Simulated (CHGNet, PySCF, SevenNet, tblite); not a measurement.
# Zinc-blende GaP, lattice constant a

Reference value: 5.439 Å (measured, static lattice: zero-point anharmonic expansion removed; as tabulated in Mejia-Rodriguez and Trickey (2018), arXiv:1807.09216).

Task: What do GFN2-xTB, CHGNet-r²SCAN, SevenNet-0, SevenNet-l3i5, PBE, Hartree–Fock, MP2 give, and how far is each from the reference?

Result: 
| level (code) | value (Å) | error (%) |
|---|---|---|
| GFN2-xTB (tblite) | 5.687 | +4.56 |
| CHGNet-r²SCAN | 5.458 | +0.35 |
| SevenNet-0 | 5.508 | +1.27 |
| SevenNet-l3i5 | 5.505 | +1.21 |
| PBE (PySCF) | 5.520 ± 0.02 | +1.49 |
| Hartree–Fock (PySCF) | 5.544 ± 0.02 | +1.93 |
| MP2 (PySCF) | 5.493 ± 0.02 | +0.99 |

Of the ranked levels CHGNet-r²SCAN (+0.35 %) comes nearest. Farthest off among them: GFN2-xTB (+4.56 %). Of the ranked levels only CHGNet-r²SCAN lands within 0.5 %. All 7 levels lie above the reference.

A ± on a computed value is a rough bar: the spread of its extrapolation, a floor set from checks against published values, or a statistical error. GFN2-xTB: the method was fitted mainly to molecules. GFN2-xTB: the run uses a supercell at the zone centre in place of a k mesh. MP2: the Ga 3d shell is left out of the correlation, which tends to make the lattice constant too long. The bars of the PySCF rows leave out pseudopotential, frozen-core and fitting errors (about 0.01 Å).

Machine-learned potentials (CHGNet-r²SCAN, SevenNet-0, SevenNet-l3i5) are trained on DFT data: a solid inside that data is no test of them.

Differences are worked out from the printed values.
